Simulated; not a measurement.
Bi (A7 (α-As type)): measured values beside static-lattice DFT from the program (plane waves, PAW), each functional on its own relaxed cell.

Basis and source of the measured values:
- V, B₀: static lattice; 0 K; as given in K. Lejaeghere, V. Van Speybroeck, G. Van Oost et al., Critical reviews in solid state and materials sciences (2013), arXiv:1204.2733
- C11, C12, C13, C33, C44: 0 K or low temperature; 4 K; as given in B. Arnaud, S. Lebègue, G. Raffy, Physical review. B. (2016), arXiv:1602.08959

| quantity | measured | LDA | PBE | PBEsol | r²SCAN |
|---|---|---|---|---|---|
| V (Å³/atom) | 35.13 | 33.51 | 36.88 | … | 36.72 |
| B₀ (GPa) | 32.1 | 41.3 | 26.0 | … | 24.4 |
| C11 (GPa) | 69.3 | 76.6 | – | … | 69.6 |
| C12 (GPa) | 24.5 | 34.4 | – | … | 25.6 |
| C13 (GPa) | 25.4 | 30.3 | – | … | 19.9 |
| C33 (GPa) | 40.4 | 46.5 | – | … | 25.5 |
| C44 (GPa) | 13.5 | 11.7 | – | … | 10.4 |

What belongs in the gaps?


- V (Å³/atom), PBEsol: 34.43
- B₀ (GPa), PBEsol: 37.2
- C11 (GPa), PBEsol: 70.8
- C12 (GPa), PBEsol: 32.3
- C13 (GPa), PBEsol: 27.6
- C33 (GPa), PBEsol: 41.1
- C44 (GPa), PBEsol: 10.1

Errors where the measurement is reduced to the static lattice: V: LDA -4.6 %, PBE 5.0 %, PBEsol -2.0 %, r²SCAN 4.5 %; B₀: LDA 28.8 %, PBE -19.1 %, PBEsol 15.9 %, r²SCAN -24.0 %.

Where the basis is not the static lattice, differences also hold thermal and zero-point effects, which the calculations leave out.

All cells were relaxed under the symmetry of their starts (and spin orders); stability against distortions was not tested throughout. Scalar-relativistic: spin–orbit coupling is off unless named, which matters more the heavier the elements.

Potentials: the earlier of the program's two PAW sets. The files were generated under PBE; for other functionals the program regenerates the frozen cores, and for LDA and PBEsol the local potential too.

The program is a plane-wave DFT code.
